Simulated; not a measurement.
# SiClF (triplet): PBE, BLYP, r2SCAN, B97M-V, PBE0, B3LYP over vertical spin and charge gaps, def2-QZVPP

Aim: run SiClF (triplet) with these functionals over vertical spin and charge gaps, and hold them against the top wave-function level at the same points.

Computed with an electronic-structure code, Gaussian basis. Level: def2-QZVPP, all electrons in the functionals.

To be run: PBE, BLYP, r2SCAN, B97M-V, PBE0, B3LYP, at charge 0, triplet; charge 0, singlet; charge 0, quintet; charge 1, doublet; charge 1, quartet.

4 further runs of the same task are left out: 4 set aside as unsound or not needed.

## 1. What is computed

The geometry is a PBE0/def2-TZVP stationary point (not a proven minimum).

3 atoms, charge 0, spin multiplicity 3.

Atoms are counted from 1 here; the program's logs count them from 0.

Bond lengths: Cl1–Si2 2.041 Å, Si2–F3 1.602 Å. Angles: Cl1–Si2–F3 116.3°.

No dispersion term is added; B97M-V holds VV10 nonlocal correlation. B3LYP takes the VWN-RPA correlation.

The geometry shown and the zero of energy belong to the point charge 0, triplet. The yardstick, UCCSD(T), and other wave-function levels (R restricted, U unrestricted, valence and pair active spaces) come from earlier runs.

## 2. PBE, charge 0, triplet

in.yaml

```yaml
crystal:
  periodic: [false, false, false]
  atoms:
    - {symbol: Cl, position_ang: [0.000000, -0.165216, 1.357873]}
    - {symbol: Si, position_ang: [0.000000, 0.563381, -0.548185]}
    - {symbol: F, position_ang: [0.000000, -0.524541, -1.723546]}
basis:
  gaussian: {orbitals: "def2-QZVPP.json"}
magnetization: {spin_polarized: true, initial_magnetization: 2}
hamiltonian: {xc: {name: PBE}}
output: {orbitals: {seedname: orbitals}}
```

Command:

```
dft run in.yaml --threads 1 --pin off --events-out ev --progress --plain --max-ram 2393MiB
```

Log (excerpt; [...] marks lines left out):

```text
Functional definition: PBE
  name "PBE"
  cite "Perdew, Burke & Ernzerhof, Phys. Rev. Lett. 77, 3865 (1996) doi:10.1103/PhysRevLett.77.3865"
  parent pbe
[...]
870 factors; their error is unknown
[...]
mean field -23107.80078782 eV, -849.1960159224 hartree, gradient 5.0e-5 eV, S^2 2.002190; 0 other end points of the search recorded, 0 dependent functions left out
reference -23107.80082695 eV, -849.1960173603 hartree; 21, 19 occupied and 176, 178 virtual orbitals, 870 factors
Total energy: -23107.80082695 eV, -849.1960173603 hartree
```

It took 9.5 s on 1 thread of Arm Neoverse N1, shared host.

From the report: ⟨S²⟩ of the determinant 2.002 (pure triplet: 2.00).

## 3. PBE, charge 0, singlet

in.yaml: that of step 2 with these lines changed.

```diff
@@ -8,3 +8,3 @@
   gaussian: {orbitals: "def2-QZVPP.json"}
-magnetization: {spin_polarized: true, initial_magnetization: 2}
+magnetization: {spin_polarized: true, initial_magnetization: 0}
 hamiltonian: {xc: {name: PBE}}
```

Same command.

Log (excerpt; [...] marks lines left out):

```text
Functional definition: PBE
  name "PBE"
  cite "Perdew, Burke & Ernzerhof, Phys. Rev. Lett. 77, 3865 (1996) doi:10.1103/PhysRevLett.77.3865"
  parent pbe
[...]
870 factors; their error is unknown
[...]
mean field -23110.15549577 eV, -849.2825498434 hartree, gradient 6.2e-5 eV, S^2 0.000000; 1 other end points of the search recorded, 0 dependent functions left out
reference -23110.15552691 eV, -849.2825509878 hartree; 20, 20 occupied and 177, 177 virtual orbitals, 870 factors
Total energy: -23110.15552691 eV, -849.2825509878 hartree
```

Run time: 9.5 s. Hardware: 1 thread of Arm Neoverse N1, shared host.

From the report: ⟨S²⟩ of the determinant 0.000 (pure singlet: 0.00).

From charge 0, triplet: -2.355 eV.

## 4. PBE, charge 0, quintet

in.yaml: that of step 3 with these lines changed.

```diff
@@ -8,3 +8,3 @@
   gaussian: {orbitals: "def2-QZVPP.json"}
-magnetization: {spin_polarized: true, initial_magnetization: 0}
+magnetization: {spin_polarized: true, initial_magnetization: 4}
 hamiltonian: {xc: {name: PBE}}
```

Launched as before.

Log (excerpt; [...] marks lines left out):

```text
Functional definition: PBE
  name "PBE"
  cite "Perdew, Burke & Ernzerhof, Phys. Rev. Lett. 77, 3865 (1996) doi:10.1103/PhysRevLett.77.3865"
  parent pbe
[...]
870 factors; their error is unknown
[...]
mean field -23100.08605473 eV, -848.9125047105 hartree, gradient 2.6e-6 eV, S^2 6.004006; 11 other end points of the search recorded, 0 dependent functions left out
reference -23100.08609628 eV, -848.9125062375 hartree; 22, 18 occupied and 175, 179 virtual orbitals, 870 factors
Total energy: -23100.08609628 eV, -848.9125062375 hartree
```

Run time: 62 s. Hardware: 1 thread of Arm Neoverse N1, shared host; peak memory 0.48 GiB.

From the report: ⟨S²⟩ of the determinant 6.004 (pure quintet: 6.00).

From charge 0, triplet: +7.715 eV.

## 5. PBE, charge 1, doublet

in.yaml: that of step 4 with these lines changed.

```diff
@@ -8,3 +8,4 @@
   gaussian: {orbitals: "def2-QZVPP.json"}
-magnetization: {spin_polarized: true, initial_magnetization: 4}
+total_charge: 1
+magnetization: {spin_polarized: true, initial_magnetization: 1}
 hamiltonian: {xc: {name: PBE}}
```

The command is unchanged.

Log (excerpt; [...] marks lines left out):

```text
Functional definition: PBE
  name "PBE"
  cite "Perdew, Burke & Ernzerhof, Phys. Rev. Lett. 77, 3865 (1996) doi:10.1103/PhysRevLett.77.3865"
  parent pbe
[...]
870 factors; their error is unknown
[...]
mean field -23100.39096598 eV, -848.9237099924 hartree, gradient 5.2e-5 eV, S^2 0.753418; 0 other end points of the search recorded, 0 dependent functions left out
reference -23100.39100099 eV, -848.9237112792 hartree; 20, 19 occupied and 177, 178 virtual orbitals, 870 factors
Total energy: -23100.39100099 eV, -848.9237112792 hartree
```

Wall time 9 s (1 thread of Arm Neoverse N1, shared host).

From the report: ⟨S²⟩ of the determinant 0.753 (pure doublet: 0.75).

From charge 0, triplet: +7.410 eV.

## 6. PBE, charge 1, quartet

in.yaml: that of step 5 with these lines changed.

```diff
@@ -9,3 +9,3 @@
 total_charge: 1
-magnetization: {spin_polarized: true, initial_magnetization: 1}
+magnetization: {spin_polarized: true, initial_magnetization: 3}
 hamiltonian: {xc: {name: PBE}}
```

Launched as before.

Log (excerpt; [...] marks lines left out):

```text
Functional definition: PBE
  name "PBE"
  cite "Perdew, Burke & Ernzerhof, Phys. Rev. Lett. 77, 3865 (1996) doi:10.1103/PhysRevLett.77.3865"
  parent pbe
[...]
870 factors; their error is unknown
[...]
mean field -23095.22151804 eV, -848.7337362847 hartree, gradient 4.3e-6 eV, S^2 3.754262; 7 other end points of the search recorded, 0 dependent functions left out
reference -23095.22156078 eV, -848.7337378551 hartree; 21, 18 occupied and 176, 179 virtual orbitals, 870 factors
Total energy: -23095.22156078 eV, -848.7337378551 hartree
```

Wall time 67 s (1 thread of Arm Neoverse N1, shared host); peak memory 0.45 GiB.

From the report: ⟨S²⟩ of the determinant 3.754 (pure quartet: 3.75).

From charge 0, triplet: +12.579 eV.

## 7. BLYP, charge 0, triplet

in.yaml: that of step 6 with these lines changed.

```diff
@@ -8,5 +8,3 @@
   gaussian: {orbitals: "def2-QZVPP.json"}
-total_charge: 1
-magnetization: {spin_polarized: true, initial_magnetization: 3}
-hamiltonian: {xc: {name: PBE}}
-output: {orbitals: {seedname: orbitals}}
+magnetization: {spin_polarized: true, initial_magnetization: 2}
+hamiltonian: {xc: {name: BLYP}}
```

Launched as before.

Log (excerpt; [...] marks lines left out):

```text
Functional definition: BLYP
  name "BLYP"
  cite "Becke, Phys. Rev. A 38, 3098 (1988) doi:10.1103/PhysRevA.38.3098"
  cite "Lee, Yang & Parr, Phys. Rev. B 37, 785 (1988) doi:10.1103/PhysRevB.37.785"
[...]
870 factors; their error is unknown
[...]
mean field -23119.29471535 eV, -849.6184099684 hartree, gradient 5.6e-5 eV, S^2 2.001900; 0 other end points of the search recorded, 0 dependent functions left out
reference -23119.29498988 eV, -849.6184200572 hartree; 21, 19 occupied and 176, 178 virtual orbitals, 870 factors
Total energy: -23119.29498988 eV, -849.6184200572 hartree
```

Run time: 9 s. Hardware: 1 thread of Arm Neoverse N1, shared host.

From the report: ⟨S²⟩ of the determinant 2.002 (pure triplet: 2.00).

## 8. BLYP, charge 0, singlet

in.yaml: that of step 7 with these lines changed.

```diff
@@ -8,3 +8,3 @@
   gaussian: {orbitals: "def2-QZVPP.json"}
-magnetization: {spin_polarized: true, initial_magnetization: 2}
+magnetization: {spin_polarized: true, initial_magnetization: 0}
 hamiltonian: {xc: {name: BLYP}}
```

Launched as before.

Log (excerpt; [...] marks lines left out):

```text
Functional definition: BLYP
  name "BLYP"
  cite "Becke, Phys. Rev. A 38, 3098 (1988) doi:10.1103/PhysRevA.38.3098"
  cite "Lee, Yang & Parr, Phys. Rev. B 37, 785 (1988) doi:10.1103/PhysRevB.37.785"
[...]
870 factors; their error is unknown
[...]
mean field -23121.84235673 eV, -849.7120340620 hartree, gradient 3.6e-5 eV, S^2 0.000000; 0 other end points of the search recorded, 0 dependent functions left out
reference -23121.84261610 eV, -849.7120435937 hartree; 20, 20 occupied and 177, 177 virtual orbitals, 870 factors
Total energy: -23121.84261610 eV, -849.7120435937 hartree
```

It took 9 s on 1 thread of Arm Neoverse N1, shared host.

From the report: ⟨S²⟩ of the determinant 0.000 (pure singlet: 0.00).

From charge 0, triplet: -2.548 eV.

## 9. BLYP, charge 0, quintet

in.yaml: that of step 8 with these lines changed.

```diff
@@ -8,3 +8,3 @@
   gaussian: {orbitals: "def2-QZVPP.json"}
-magnetization: {spin_polarized: true, initial_magnetization: 0}
+magnetization: {spin_polarized: true, initial_magnetization: 4}
 hamiltonian: {xc: {name: BLYP}}
```

The command is unchanged.

Log (excerpt; [...] marks lines left out):

```text
Functional definition: BLYP
  name "BLYP"
  cite "Becke, Phys. Rev. A 38, 3098 (1988) doi:10.1103/PhysRevA.38.3098"
  cite "Lee, Yang & Parr, Phys. Rev. B 37, 785 (1988) doi:10.1103/PhysRevB.37.785"
[...]
870 factors; their error is unknown
[...]
mean field -23111.45317891 eV, -849.3302388193 hartree, gradient 7.3e-7 eV, S^2 6.003692; 9 other end points of the search recorded, 0 dependent functions left out
reference -23111.45346161 eV, -849.3302492083 hartree; 22, 18 occupied and 175, 179 virtual orbitals, 870 factors
Total energy: -23111.45346161 eV, -849.3302492083 hartree
```

Wall time 60 s (1 thread of Arm Neoverse N1, shared host); peak memory 0.48 GiB.

From the report: ⟨S²⟩ of the determinant 6.004 (pure quintet: 6.00).

From charge 0, triplet: +7.842 eV.

## 10. BLYP, charge 1, doublet

in.yaml: that of step 9 with these lines changed.

```diff
@@ -8,3 +8,4 @@
   gaussian: {orbitals: "def2-QZVPP.json"}
-magnetization: {spin_polarized: true, initial_magnetization: 4}
+total_charge: 1
+magnetization: {spin_polarized: true, initial_magnetization: 1}
 hamiltonian: {xc: {name: BLYP}}
```

Same command.

Log (excerpt; [...] marks lines left out):

```text
Functional definition: BLYP
  name "BLYP"
  cite "Becke, Phys. Rev. A 38, 3098 (1988) doi:10.1103/PhysRevA.38.3098"
  cite "Lee, Yang & Parr, Phys. Rev. B 37, 785 (1988) doi:10.1103/PhysRevB.37.785"
[...]
870 factors; their error is unknown
[...]
mean field -23112.13372209 eV, -849.3552483199 hartree, gradient 2.2e-5 eV, S^2 0.752656; 0 other end points of the search recorded, 0 dependent functions left out
reference -23112.13399660 eV, -849.3552584078 hartree; 20, 19 occupied and 177, 178 virtual orbitals, 870 factors
Total energy: -23112.13399660 eV, -849.3552584078 hartree
```

It took 10 s on 1 thread of Arm Neoverse N1, shared host.

From the report: ⟨S²⟩ of the determinant 0.753 (pure doublet: 0.75).

From charge 0, triplet: +7.161 eV.

## 11. BLYP, charge 1, quartet

in.yaml: that of step 10 with these lines changed.

```diff
@@ -9,3 +9,3 @@
 total_charge: 1
-magnetization: {spin_polarized: true, initial_magnetization: 1}
+magnetization: {spin_polarized: true, initial_magnetization: 3}
 hamiltonian: {xc: {name: BLYP}}
```

Same command.

Log (excerpt; [...] marks lines left out):

```text
Functional definition: BLYP
  name "BLYP"
  cite "Becke, Phys. Rev. A 38, 3098 (1988) doi:10.1103/PhysRevA.38.3098"
  cite "Lee, Yang & Parr, Phys. Rev. B 37, 785 (1988) doi:10.1103/PhysRevB.37.785"
[...]
870 factors; their error is unknown
[...]
mean field -23106.84651575 eV, -849.1609470707 hartree, gradient 1.0e-6 eV, S^2 3.753689; 6 other end points of the search recorded, 0 dependent functions left out
reference -23106.84680113 eV, -849.1609575584 hartree; 21, 18 occupied and 176, 179 virtual orbitals, 870 factors
Total energy: -23106.84680113 eV, -849.1609575584 hartree
```

It took 62 s on 1 thread of Arm Neoverse N1, shared host; peak memory 0.45 GiB.

From the report: ⟨S²⟩ of the determinant 3.754 (pure quartet: 3.75).

From charge 0, triplet: +12.448 eV.

## 12. r2SCAN, charge 0, triplet

in.yaml: that of step 11 with these lines changed.

```diff
@@ -8,4 +8,3 @@
   gaussian: {orbitals: "def2-QZVPP.json"}
-total_charge: 1
-magnetization: {spin_polarized: true, initial_magnetization: 3}
-hamiltonian: {xc: {name: BLYP}}
+magnetization: {spin_polarized: true, initial_magnetization: 2}
+hamiltonian: {xc: {name: r2SCAN}}
```

Launched as before.

Log (excerpt; [...] marks lines left out):

```text
Functional definition: r2SCAN
  name "r2SCAN"
  cite "Furness, Kaplan, Ning, Perdew & Sun, J. Phys. Chem. Lett. 11, 8208 (2020) doi:10.1021/acs.jpclett.0c02405"
  cite "Furness, Kaplan, Ning, Perdew & Sun, J. Phys. Chem. Lett. 11, 9248 (2020) doi:10.1021/acs.jpclett.0c03077"
  parent r2scan
[...]
870 factors; their error is unknown
[...]
mean field -23116.89330575 eV, -849.5301597933 hartree, gradient 4.8e-5 eV, S^2 2.004020; 0 other end points of the search recorded, 0 dependent functions left out
reference -23116.89332122 eV, -849.5301603618 hartree; 21, 19 occupied and 176, 178 virtual orbitals, 870 factors
Total energy: -23116.89332122 eV, -849.5301603618 hartree
```

Wall time 22 s (1 thread of Arm Neoverse N1, shared host); peak memory 0.27 GiB.

From the report: ⟨S²⟩ of the determinant 2.004 (pure triplet: 2.00).

## 13. r2SCAN, charge 0, singlet

in.yaml: that of step 12 with these lines changed.

```diff
@@ -8,3 +8,3 @@
   gaussian: {orbitals: "def2-QZVPP.json"}
-magnetization: {spin_polarized: true, initial_magnetization: 2}
+magnetization: {spin_polarized: true, initial_magnetization: 0}
 hamiltonian: {xc: {name: r2SCAN}}
```

Same command.

Log (excerpt; [...] marks lines left out):

```text
Functional definition: r2SCAN
  name "r2SCAN"
  cite "Furness, Kaplan, Ning, Perdew & Sun, J. Phys. Chem. Lett. 11, 8208 (2020) doi:10.1021/acs.jpclett.0c02405"
  cite "Furness, Kaplan, Ning, Perdew & Sun, J. Phys. Chem. Lett. 11, 9248 (2020) doi:10.1021/acs.jpclett.0c03077"
  parent r2scan
[...]
870 factors; their error is unknown
[...]
mean field -23118.96950794 eV, -849.6064588165 hartree, gradient 1.5e-5 eV, S^2 0.000000; 1 other end points of the search recorded, 0 dependent functions left out
reference -23118.96951968 eV, -849.6064592480 hartree; 20, 20 occupied and 177, 177 virtual orbitals, 870 factors
Total energy: -23118.96951968 eV, -849.6064592480 hartree
```

Run time: 23 s. Hardware: 1 thread of Arm Neoverse N1, shared host; peak memory 0.27 GiB.

From the report: ⟨S²⟩ of the determinant 0.000 (pure singlet: 0.00).

From charge 0, triplet: -2.076 eV.

## 14. r2SCAN, charge 0, quintet

in.yaml: that of step 13 with these lines changed.

```diff
@@ -8,3 +8,3 @@
   gaussian: {orbitals: "def2-QZVPP.json"}
-magnetization: {spin_polarized: true, initial_magnetization: 0}
+magnetization: {spin_polarized: true, initial_magnetization: 4}
 hamiltonian: {xc: {name: r2SCAN}}
```

Same command.

Log (excerpt; [...] marks lines left out):

```text
Functional definition: r2SCAN
  name "r2SCAN"
  cite "Furness, Kaplan, Ning, Perdew & Sun, J. Phys. Chem. Lett. 11, 8208 (2020) doi:10.1021/acs.jpclett.0c02405"
  cite "Furness, Kaplan, Ning, Perdew & Sun, J. Phys. Chem. Lett. 11, 9248 (2020) doi:10.1021/acs.jpclett.0c03077"
  parent r2scan
[...]
870 factors; their error is unknown
[...]
mean field -23109.07399755 eV, -849.2428055172 hartree, gradient 2.6e-6 eV, S^2 6.008834; 9 other end points of the search recorded, 0 dependent functions left out
reference -23109.07401408 eV, -849.2428061244 hartree; 22, 18 occupied and 175, 179 virtual orbitals, 870 factors
Total energy: -23109.07401408 eV, -849.2428061244 hartree
```

It took 2.4 min on 1 thread of Arm Neoverse N1, shared host; peak memory 0.54 GiB.

From the report: ⟨S²⟩ of the determinant 6.009 (pure quintet: 6.00).

From charge 0, triplet: +7.819 eV.

## 15. r2SCAN, charge 1, doublet

in.yaml: that of step 14 with these lines changed.

```diff
@@ -8,3 +8,4 @@
   gaussian: {orbitals: "def2-QZVPP.json"}
-magnetization: {spin_polarized: true, initial_magnetization: 4}
+total_charge: 1
+magnetization: {spin_polarized: true, initial_magnetization: 1}
 hamiltonian: {xc: {name: r2SCAN}}
```

Launched as before.

Log (excerpt; [...] marks lines left out):

```text
Functional definition: r2SCAN
  name "r2SCAN"
  cite "Furness, Kaplan, Ning, Perdew & Sun, J. Phys. Chem. Lett. 11, 8208 (2020) doi:10.1021/acs.jpclett.0c02405"
  cite "Furness, Kaplan, Ning, Perdew & Sun, J. Phys. Chem. Lett. 11, 9248 (2020) doi:10.1021/acs.jpclett.0c03077"
  parent r2scan
[...]
870 factors; their error is unknown
[...]
mean field -23109.26596698 eV, -849.2498602635 hartree, gradient 5.8e-5 eV, S^2 0.756274; 0 other end points of the search recorded, 0 dependent functions left out
reference -23109.26597899 eV, -849.2498607047 hartree; 20, 19 occupied and 177, 178 virtual orbitals, 870 factors
Total energy: -23109.26597899 eV, -849.2498607047 hartree
```

Wall time 21 s (1 thread of Arm Neoverse N1, shared host); peak memory 0.27 GiB.

From the report: ⟨S²⟩ of the determinant 0.756 (pure doublet: 0.75).

From charge 0, triplet: +7.627 eV.

## 16. r2SCAN, charge 1, quartet

in.yaml: that of step 15 with these lines changed.

```diff
@@ -9,3 +9,3 @@
 total_charge: 1
-magnetization: {spin_polarized: true, initial_magnetization: 1}
+magnetization: {spin_polarized: true, initial_magnetization: 3}
 hamiltonian: {xc: {name: r2SCAN}}
```

Same command.

Log (excerpt; [...] marks lines left out):

```text
Functional definition: r2SCAN
  name "r2SCAN"
  cite "Furness, Kaplan, Ning, Perdew & Sun, J. Phys. Chem. Lett. 11, 8208 (2020) doi:10.1021/acs.jpclett.0c02405"
  cite "Furness, Kaplan, Ning, Perdew & Sun, J. Phys. Chem. Lett. 11, 9248 (2020) doi:10.1021/acs.jpclett.0c03077"
  parent r2scan
[...]
870 factors; their error is unknown
[...]
mean field -23104.25053212 eV, -849.0655464320 hartree, gradient 9.4e-6 eV, S^2 3.758944; 6 other end points of the search recorded, 0 dependent functions left out
reference -23104.25054766 eV, -849.0655470031 hartree; 21, 18 occupied and 176, 179 virtual orbitals, 870 factors
Total energy: -23104.25054766 eV, -849.0655470031 hartree
```

Wall time 2.7 min (1 thread of Arm Neoverse N1, shared host); peak memory 0.5 GiB.

From the report: ⟨S²⟩ of the determinant 3.759 (pure quartet: 3.75).

From charge 0, triplet: +12.643 eV.

## 17. B97M-V, charge 0, triplet

in.yaml: that of step 16 with these lines changed.

```diff
@@ -8,4 +8,3 @@
   gaussian: {orbitals: "def2-QZVPP.json"}
-total_charge: 1
-magnetization: {spin_polarized: true, initial_magnetization: 3}
-hamiltonian: {xc: {name: r2SCAN}}
+magnetization: {spin_polarized: true, initial_magnetization: 2}
+hamiltonian: {xc: {name: B97M-V}}
```

Same command.

Log (excerpt; [...] marks lines left out):

```text
Functional definition: B97M-V
  name "B97M-V"
  cite "Mardirossian & Head-Gordon, J. Chem. Phys. 142, 074111 (2015) doi:10.1063/1.4907719"
  cite "Becke, J. Chem. Phys. 107, 8554 (1997) doi:10.1063/1.475007"
  cite "Vydrov & Van Voorhis, J. Chem. Phys. 133, 244103 (2010) doi:10.1063/1.3521275"
  # Of w^i u^j: cxij and so on, Table III.
[...]
  gx(w, u) = cx00 + cx01*u + cx02*u^2 + (cx10 + cx11*u)*w
[...]
  gos(w, u) = cos00 + cos01*u + cos03*u^3 + cos10*w + cos32*w^3*u^2
[...]
      + integral(e_c_pw_mod_opposite_spin*gos(b97_w_opposite, b97_u_opposite)) + vv10(b, c)
870 factors; their error is unknown
[...]
mean field -23112.86997751 eV, -849.3823052076 hartree, gradient 9.6e-6 eV, S^2 2.002737; 0 other end points of the search recorded, 0 dependent functions left out
reference -23112.87003375 eV, -849.3823072742 hartree; 21, 19 occupied and 176, 178 virtual orbitals, 870 factors
Total energy: -23112.87003375 eV, -849.3823072742 hartree
```

It took 30 s on 1 thread of Arm Neoverse N1, shared host; peak memory 0.33 GiB.

From the report: ⟨S²⟩ of the determinant 2.003 (pure triplet: 2.00).

## 18. B97M-V, charge 0, singlet

in.yaml: that of step 17 with these lines changed.

```diff
@@ -8,3 +8,3 @@
   gaussian: {orbitals: "def2-QZVPP.json"}
-magnetization: {spin_polarized: true, initial_magnetization: 2}
+magnetization: {spin_polarized: true, initial_magnetization: 0}
 hamiltonian: {xc: {name: B97M-V}}
```

The command is unchanged.

Log (excerpt; [...] marks lines left out):

```text
Functional definition: B97M-V
  name "B97M-V"
  cite "Mardirossian & Head-Gordon, J. Chem. Phys. 142, 074111 (2015) doi:10.1063/1.4907719"
  cite "Becke, J. Chem. Phys. 107, 8554 (1997) doi:10.1063/1.475007"
  cite "Vydrov & Van Voorhis, J. Chem. Phys. 133, 244103 (2010) doi:10.1063/1.3521275"
  # Of w^i u^j: cxij and so on, Table III.
[...]
  gx(w, u) = cx00 + cx01*u + cx02*u^2 + (cx10 + cx11*u)*w
[...]
  gos(w, u) = cos00 + cos01*u + cos03*u^3 + cos10*w + cos32*w^3*u^2
[...]
      + integral(e_c_pw_mod_opposite_spin*gos(b97_w_opposite, b97_u_opposite)) + vv10(b, c)
870 factors; their error is unknown
[...]
mean field -23115.38549900 eV, -849.4747489171 hartree, gradient 3.4e-5 eV, S^2 0.000000; 1 other end points of the search recorded, 0 dependent functions left out
reference -23115.38554510 eV, -849.4747506114 hartree; 20, 20 occupied and 177, 177 virtual orbitals, 870 factors
Total energy: -23115.38554510 eV, -849.4747506114 hartree
```

It took 29 s on 1 thread of Arm Neoverse N1, shared host; peak memory 0.33 GiB.

From the report: ⟨S²⟩ of the determinant 0.000 (pure singlet: 0.00).

From charge 0, triplet: -2.516 eV.

(Continued in part 2 of 2.)
